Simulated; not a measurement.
**PH (triplet): PBE0, B3LYP over a scan of the distance P1–H2, aug-cc-pVDZ**

How well do these functionals follow the top wave-function level for PH (triplet) over a scan of the distance P1–H2?

The runs use an electronic-structure code, Gaussian basis; aug-cc-pVDZ, all electrons in the functionals.

To be run: PBE0, B3LYP, at 1.148 Å; 1.303 Å; 1.428 Å; 1.589 Å; 1.744 Å; 1.937 Å; 2.292 Å; 2.604 Å; 3.193 Å; 3.818 Å; 4.777 Å.

19 further runs of the same task are left out: 1 for a known fault of the program, 16 that didn't finish, 2 set aside as unsound or not needed.

## 1. The geometry

The geometry derives from a PBE0/def2-TZVP stationary point (not a proven minimum). One bond is set to the value named and the two fragments are kept rigid.

2 atoms, charge 0, spin multiplicity 3.

Atoms are counted from 1 here; the program's logs count them from 0.

Bond lengths: P1–H2 1.428 Å.

No dispersion term is added. B3LYP takes the VWN-RPA correlation.

The geometry shown and the zero of energy belong to the point 1.428 Å. The yardstick, FCI, and other wave-function levels (R restricted, U unrestricted, valence and pair active spaces) come from earlier runs.

## 2. PBE0, 1.148 Å

File in.yaml:

```yaml
crystal:
  periodic: [false, false, false]
  atoms:
    - {symbol: P, position_ang: [0.000000, 0.000000, 0.000000]}
    - {symbol: H, position_ang: [0.000000, 0.000000, 1.148000]}
basis:
  gaussian: {orbitals: aug-cc-pVDZ}
magnetization: {spin_polarized: true, initial_magnetization: 2}
hamiltonian: {xc: {name: PBE0}}
output: {forces: true, orbitals: {seedname: orbitals}}
```

Started as:

```console
$ dft run in.yaml --threads 1 --pin off --events-out ev --progress --plain --max-ram 2393MiB
```

Log (excerpt; [...] marks lines left out):

```text
Functional definition: PBE0
  name "PBE0"
  cite "Adamo & Barone, J. Chem. Phys. 110, 6158 (1999) doi:10.1063/1.478522"
  cite "Perdew, Burke & Ernzerhof, Phys. Rev. Lett. 77, 3865 (1996) doi:10.1103/PhysRevLett.77.3865"
  parent pbe
[...]
365 factors; integrals over basis functions are off by at most 2.7e-4 eV
[...]
mean field -9298.04348547 eV, -341.6967956507 hartree, gradient 7.6e-5 eV, S^2 2.008342; 0 other end points of the search recorded, 0 dependent functions left out
[...]
reference -9298.04352677 eV, -341.6967971685 hartree; 9, 7 occupied and 27, 29 virtual orbitals, 365 factors
Total energy: -9298.04352677 eV, -341.6967971685 hartree
Atom 0 at     0.000000     0.000000     0.000000 Å, force     0.000000     0.000000   -12.311535 eV/Å
Atom 1 at     0.000000     0.000000     1.148000 Å, force     0.000000    -0.000000    12.311535 eV/Å
Dipole moment:     0.000000     0.000000     0.169383 e Å
```

Wall time 1.4 s (1 thread of Intel Xeon at 2.50GHz, shared host).

From the report: ⟨S²⟩ of the determinant 2.008 (pure triplet: 2.00).

## 3. PBE0, 1.303 Å

in.yaml, as its differences from that of step 2:

```diff
@@ -4,3 +4,3 @@
     - {symbol: P, position_ang: [0.000000, 0.000000, 0.000000]}
-    - {symbol: H, position_ang: [0.000000, 0.000000, 1.148000]}
+    - {symbol: H, position_ang: [0.000000, 0.000000, 1.303000]}
 basis:
```

The command is unchanged.

Log (excerpt; [...] marks lines left out):

```text
Functional definition: PBE0
  name "PBE0"
  cite "Adamo & Barone, J. Chem. Phys. 110, 6158 (1999) doi:10.1063/1.478522"
  cite "Perdew, Burke & Ernzerhof, Phys. Rev. Lett. 77, 3865 (1996) doi:10.1103/PhysRevLett.77.3865"
  parent pbe
[...]
365 factors; integrals over basis functions are off by at most 6.5e-4 eV
[...]
mean field -9299.22914161 eV, -341.7403677101 hartree, gradient 2.1e-5 eV, S^2 2.008196; 0 other end points of the search recorded, 0 dependent functions left out
[...]
reference -9299.22918415 eV, -341.7403692738 hartree; 9, 7 occupied and 27, 29 virtual orbitals, 365 factors
Total energy: -9299.22918415 eV, -341.7403692738 hartree
Atom 0 at     0.000000     0.000000     0.000000 Å, force     0.000000    -0.000000    -3.916493 eV/Å
Atom 1 at     0.000000     0.000000     1.303000 Å, force    -0.000000     0.000000     3.916493 eV/Å
Dipole moment:    -0.000000    -0.000000     0.135689 e Å
```

Wall time 1.4 s (1 thread of Intel Xeon at 2.50GHz, shared host).

From the report: ⟨S²⟩ of the determinant 2.008 (pure triplet: 2.00).

The fields below are evaluated on a grid from the run's orbitals.

Frontier orbitals at PBE0/aug-cc-pVDZ (alpha spin), with the share of their density that lies nearest to each atom:

| orbital | energy (eV) | lies on |
| --- | --- | --- |
| HOMO-1 | -7.41 | P1 80 %; H2 20 % |
| HOMO | -7.41 | P1 80 %; H2 20 % |
| LUMO | 0.03 | H2 64 %; P1 36 % |

ELF in a plane through or near 2 of the atoms.

Ten even steps from '0' (0.00) to '9' (1.00):
```
0000000000000000000000000000
0000000011111100000000000000
0000012234432211000000000000
0000124566654321000000000000
0001235677765421100000000000
0002457788876532222100000000
0013568898876655666532000000
0114678986424578999976200000
0124789961231289999998410000
0125789844683279999999520000
0125789834683379999999520000
0124789961341279999998410000
0014678985423578999875200000
0013568898876555566532000000
0002457788876532222100000000
0001235677765421100000000000
0000124566654321000000000000
0000012234432211000000000000
0000000011111100000000000000
0000000000000000000000000000
```
The map spans 6.5 Å across and 5.2 Å up, centred on the molecule. Atoms in the plane (x, y in Å): P1 (-0.7, 0.0), H2 (0.7, 0.0).

log10 of the density (e/Å³) in the same plane.

Ten even steps from ' ' (-4.0) to '@' (1.8):
```
        ........::::::::::::::......                    
      ....::::::::--------::::::::......                
  ......::::--------------------::::::......            
  ....::--------==============------::::......          
....::::----====================------::::......        
..::::----======++++++++++++++======----::::....        
..::::--====++++++********++++++++======----::....      
..::----====++++******************++++==----::::..      
::::----==++++****##%%%%##************++==----::..      
::::--====++++****%%@@@@%%########****++====--::..      
::::--====++++****%%@@@@%%########****++====--::..      
::::----==++++****####%%##************++==----::..      
..::----====++++******************++++====--::::..      
..::::--====++++++********++++++++======----::....      
..::::----======++++++++++++++======----::::....        
  ..::::----====================------::::......        
  ....::--------==============------::::......          
  ......::::--------------------::::::......            
      ....::::::::--------::::::::......                
        ........::::::::::::........                    
```
The map spans 6.5 Å across and 5.2 Å up, centred on the molecule. Atoms in the plane (x, y in Å): P1 (-0.7, 0.0), H2 (0.7, 0.0).

On the surface of density 0.002 e/bohr³ the electrostatic potential runs from -0.07 V near P1 to 0.77 V near H2.

The spin density lies nearest to P1 80 %; H2 20 %.

## 4. PBE0, 1.428 Å

File in.yaml:

```yaml
crystal:
  periodic: [false, false, false]
  atoms:
    - {symbol: P, position_ang: [0.000000, 0.000000, 0.000000]}
    - {symbol: H, position_ang: [0.000000, 0.000000, 1.428200]}
basis:
  gaussian: {orbitals: aug-cc-pVDZ}
magnetization: {spin_polarized: true, initial_magnetization: 2}
hamiltonian: {xc: {name: PBE0}}
output: {orbitals: {seedname: orbitals}}
```

Same command.

Log (excerpt; [...] marks lines left out):

```text
Functional definition: PBE0
  name "PBE0"
  cite "Adamo & Barone, J. Chem. Phys. 110, 6158 (1999) doi:10.1063/1.478522"
  cite "Perdew, Burke & Ernzerhof, Phys. Rev. Lett. 77, 3865 (1996) doi:10.1103/PhysRevLett.77.3865"
  parent pbe
[...]
365 factors; integrals over basis functions are off by at most 1.1e-3 eV
[...]
mean field -9299.47053386 eV, -341.7492387116 hartree, gradient 3.7e-5 eV, S^2 2.008167; 0 other end points of the search recorded, 0 dependent functions left out
reference -9299.47057776 eV, -341.7492403253 hartree; 9, 7 occupied and 27, 29 virtual orbitals, 365 factors
Total energy: -9299.47057776 eV, -341.7492403253 hartree
```

It took 1.1 s on 1 thread of Intel Xeon at 2.50GHz, shared host.

From the report: ⟨S²⟩ of the determinant 2.008 (pure triplet: 2.00).

## 5. PBE0, 1.589 Å

File in.yaml:

```yaml
crystal:
  periodic: [false, false, false]
  atoms:
    - {symbol: P, position_ang: [0.000000, 0.000000, 0.000000]}
    - {symbol: H, position_ang: [0.000000, 0.000000, 1.589000]}
basis:
  gaussian: {orbitals: aug-cc-pVDZ}
magnetization: {spin_polarized: true, initial_magnetization: 2}
hamiltonian: {xc: {name: PBE0}}
output: {forces: true, orbitals: {seedname: orbitals}}
```

Same command.

Log (excerpt; [...] marks lines left out):

```text
Functional definition: PBE0
  name "PBE0"
  cite "Adamo & Barone, J. Chem. Phys. 110, 6158 (1999) doi:10.1063/1.478522"
  cite "Perdew, Burke & Ernzerhof, Phys. Rev. Lett. 77, 3865 (1996) doi:10.1103/PhysRevLett.77.3865"
  parent pbe
[...]
365 factors; integrals over basis functions are off by at most 9.7e-4 eV
[...]
mean field -9299.29823790 eV, -341.7429069521 hartree, gradient 7.2e-5 eV, S^2 2.008608; 0 other end points of the search recorded, 0 dependent functions left out
[...]
reference -9299.29828344 eV, -341.7429086257 hartree; 9, 7 occupied and 27, 29 virtual orbitals, 365 factors
Total energy: -9299.29828344 eV, -341.7429086257 hartree
Atom 0 at     0.000000     0.000000     0.000000 Å, force     0.000000    -0.000000     2.108326 eV/Å
Atom 1 at     0.000000     0.000000     1.589000 Å, force    -0.000000     0.000000    -2.108326 eV/Å
Dipole moment:    -0.000000    -0.000000     0.059385 e Å
```

Wall time 1.3 s (1 thread of Intel Xeon at 2.50GHz, shared host).

From the report: ⟨S²⟩ of the determinant 2.009 (pure triplet: 2.00).

From 1.428 Å: +0.172 eV.

Orbitals, density, ELF and potential are computed afterwards from the orbital file.

Frontier orbitals at PBE0/aug-cc-pVDZ (alpha spin), with the share of their density that lies nearest to each atom:

| orbital | energy (eV) | lies on |
| --- | --- | --- |
| HOMO-1 | -7.44 | P1 90 %; H2 10 % |
| HOMO | -7.44 | P1 90 %; H2 10 % |
| LUMO | -0.41 | H2 52 %; P1 48 % |

ELF in a plane through or near 2 of the atoms.

Ten even steps from '0' (0.00) to '9' (1.00):
```
0000000000000000000000000000
0000000111111000000000000000
0000012333332100000000000000
0000134566654211000000000000
0000245677655321111100000000
0001356888876432344431000000
0012578898877656688875300000
0013678986234678999998610000
0014688841321489999999820000
0114688724873299999999930000
0114688724774299999999930000
0014688831531489999999820000
0013678975334678999998610000
0012578888877656688875300000
0001356888876432334431000000
0000245677765321111100000000
0000134566554211000000000000
0000012333332100000000000000
0000000111111000000000000000
0000000000000000000000000000
```
The map spans 6.8 Å across and 5.2 Å up, centred on the molecule. Atoms in the plane (x, y in Å): P1 (-0.8, 0.0), H2 (0.8, 0.0).

On the surface of density 0.002 e/bohr³ the electrostatic potential runs from 0.11 V near P1 to 0.53 V near H2.

The spin density lies nearest to P1 89 %; H2 11 %.

## 6. PBE0, 1.744 Å

in.yaml, as its differences from that of step 5:

```diff
@@ -4,3 +4,3 @@
     - {symbol: P, position_ang: [0.000000, 0.000000, 0.000000]}
-    - {symbol: H, position_ang: [0.000000, 0.000000, 1.589000]}
+    - {symbol: H, position_ang: [0.000000, 0.000000, 1.744000]}
 basis:
```

Launched as before.

Log (excerpt; [...] marks lines left out):

```text
Functional definition: PBE0
  name "PBE0"
  cite "Adamo & Barone, J. Chem. Phys. 110, 6158 (1999) doi:10.1063/1.478522"
  cite "Perdew, Burke & Ernzerhof, Phys. Rev. Lett. 77, 3865 (1996) doi:10.1103/PhysRevLett.77.3865"
  parent pbe
[...]
365 factors; integrals over basis functions are off by at most 1.4e-3 eV
[...]
mean field -9298.88422619 eV, -341.7276923023 hartree, gradient 9.0e-6 eV, S^2 2.010775; 0 other end points of the search recorded, 0 dependent functions left out
[...]
reference -9298.88427252 eV, -341.7276940049 hartree; 9, 7 occupied and 27, 29 virtual orbitals, 365 factors
Total energy: -9298.88427252 eV, -341.7276940049 hartree
Atom 0 at     0.000000     0.000000     0.000000 Å, force    -0.000000    -0.000000     3.081289 eV/Å
Atom 1 at     0.000000     0.000000     1.744000 Å, force     0.000000     0.000000    -3.081289 eV/Å
Dipole moment:    -0.000000     0.000000     0.013377 e Å
```

Run time: 1.4 s. Hardware: 1 thread of Intel Xeon at 2.50GHz, shared host.

From the report: ⟨S²⟩ of the determinant 2.011 (pure triplet: 2.00).

From 1.428 Å: +0.586 eV.

## 7. PBE0, 1.937 Å

File in.yaml:

```yaml
crystal:
  periodic: [false, false, false]
  atoms:
    - {symbol: P, position_ang: [0.000000, 0.000000, 0.000000]}
    - {symbol: H, position_ang: [0.000000, 0.000000, 1.937000]}
basis:
  gaussian: {orbitals: aug-cc-pVDZ}
magnetization: {spin_polarized: true, initial_magnetization: 2}
hamiltonian: {xc: {name: PBE0}}
output: {orbitals: {seedname: orbitals}}
```

Launched as before.

Log (excerpt; [...] marks lines left out):

```text
Functional definition: PBE0
  name "PBE0"
  cite "Adamo & Barone, J. Chem. Phys. 110, 6158 (1999) doi:10.1063/1.478522"
  cite "Perdew, Burke & Ernzerhof, Phys. Rev. Lett. 77, 3865 (1996) doi:10.1103/PhysRevLett.77.3865"
  parent pbe
[...]
363 factors; integrals over basis functions are off by at most 1.7e-3 eV
[...]
mean field -9298.24975499 eV, -341.7043759157 hartree, gradient 1.8e-5 eV, S^2 2.023357; 0 other end points of the search recorded, 0 dependent functions left out
reference -9298.24980182 eV, -341.7043776368 hartree; 9, 7 occupied and 27, 29 virtual orbitals, 363 factors
Total energy: -9298.24980182 eV, -341.7043776368 hartree
```

Wall time 1.3 s (1 thread of Intel Xeon at 2.50GHz, shared host).

From the report: ⟨S²⟩ of the determinant 2.023 (pure triplet: 2.00).

From 1.428 Å: +1.221 eV.

## 8. PBE0, 2.292 Å

File in.yaml:

```yaml
crystal:
  periodic: [false, false, false]
  atoms:
    - {symbol: P, position_ang: [0.000000, 0.000000, 0.000000]}
    - {symbol: H, position_ang: [0.000000, 0.000000, 2.292000]}
basis:
  gaussian: {orbitals: aug-cc-pVDZ}
magnetization: {spin_polarized: true, initial_magnetization: 2}
hamiltonian: {xc: {name: PBE0}}
output: {forces: true, orbitals: {seedname: orbitals}}
```

Same command.

Log (excerpt; [...] marks lines left out):

```text
Functional definition: PBE0
  name "PBE0"
  cite "Adamo & Barone, J. Chem. Phys. 110, 6158 (1999) doi:10.1063/1.478522"
  cite "Perdew, Burke & Ernzerhof, Phys. Rev. Lett. 77, 3865 (1996) doi:10.1103/PhysRevLett.77.3865"
  parent pbe
[...]
363 factors; integrals over basis functions are off by at most 9.5e-4 eV
[...]
mean field -9297.19171292 eV, -341.6654935869 hartree, gradient 1.0e-5 eV, S^2 2.307675; 0 other end points of the search recorded, 0 dependent functions left out
[...]
reference -9297.19176146 eV, -341.6654953708 hartree; 9, 7 occupied and 27, 29 virtual orbitals, 363 factors
Total energy: -9297.19176146 eV, -341.6654953708 hartree
Atom 0 at     0.000000     0.000000     0.000000 Å, force     0.000000     0.000000     2.251943 eV/Å
Atom 1 at     0.000000     0.000000     2.292000 Å, force    -0.000000    -0.000000    -2.251943 eV/Å
Dipole moment:     0.000000    -0.000000    -0.100416 e Å
```

Wall time 1.7 s (1 thread of Intel Xeon at 2.50GHz, shared host).

From the report: ⟨S²⟩ of the determinant 2.308 (pure triplet: 2.00).

From 1.428 Å: +2.279 eV.

The fields below are evaluated on a grid from the run's orbitals.

Frontier orbitals at PBE0/aug-cc-pVDZ (alpha spin), with the share of their density that lies nearest to each atom:

| orbital | energy (eV) | lies on |
| --- | --- | --- |
| HOMO | -7.69 | P1 96 % |
| LUMO | -2.34 | H2 69 %; P1 31 % |

ELF in a plane through or near 2 of the atoms.

Values, 10 rows by 14 columns:
```
0.00 0.00 0.00 0.01 0.03 0.03 0.01 0.00 0.00 0.00 0.00 0.00 0.00 0.00
0.00 0.01 0.09 0.22 0.33 0.28 0.13 0.06 0.03 0.04 0.02 0.00 0.00 0.00
0.00 0.04 0.28 0.51 0.68 0.62 0.36 0.18 0.18 0.47 0.41 0.05 0.00 0.00
0.00 0.14 0.55 0.79 0.87 0.82 0.69 0.46 0.70 0.98 0.98 0.62 0.06 0.00
0.01 0.21 0.67 0.83 0.20 0.27 0.62 0.72 0.96 1.00 1.00 0.96 0.31 0.00
0.01 0.23 0.68 0.80 0.49 0.78 0.47 0.78 0.97 1.00 1.00 0.98 0.39 0.00
0.01 0.19 0.62 0.83 0.58 0.35 0.73 0.61 0.88 1.00 1.00 0.87 0.17 0.00
0.00 0.09 0.42 0.69 0.83 0.78 0.55 0.31 0.41 0.86 0.86 0.25 0.01 0.00
0.00 0.03 0.21 0.41 0.57 0.51 0.27 0.13 0.11 0.27 0.20 0.01 0.00 0.00
0.00 0.00 0.02 0.07 0.14 0.12 0.05 0.02 0.01 0.00 0.00 0.00 0.00 0.00
```
The map spans 7.5 Å across and 5.2 Å up, centred on the molecule. Atoms in the plane (x, y in Å): P1 (-1.1, 0.0), H2 (1.1, 0.0).

On the surface of density 0.002 e/bohr³ the electrostatic potential runs from -0.17 to 0.77 V.

The spin density lies nearest to P1 79 %; H2 21 % (beta excess).

[end of part 1 of 3]
